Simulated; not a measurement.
In plane-wave PAW PBE, BeTe in the zinc blende structure (F-43m) relaxes to a = 5.664 Å. Be has 4 nearest neighbours from 2.45 Å (tetrahedral); Te has 4 nearest neighbours from 2.45 Å (tetrahedral). Its formation energy from the elements is -0.36 eV/atom, with no fitted shifts.

The Kohn–Sham gap is 2.03 eV (indirect). The valence maximum lies at Γ and the conduction minimum at X (3 equivalent valleys).

Measured, for comparison: gap (eV) 2.80 [temperature not stated; as given in arXiv:1807.05623] against 2.03 (no spin–orbit coupling); a (Å) 5.626 [temperature not stated; as given in Fabio Bernardini, Maria Peressi, Vincenzo Fiorentini, Physical review. B, Condensed matter (2000), arXiv:cond-mat/0007180] against 5.664. The calculation is for a static lattice.

The cell was relaxed with PBE under the symmetry of its start. The references are the lowest solids computed at this level, not always the standard phases. Scalar-relativistic: spin–orbit coupling is off unless named, which matters more the heavier the elements.

Potentials: the later of the program's two PAW sets.
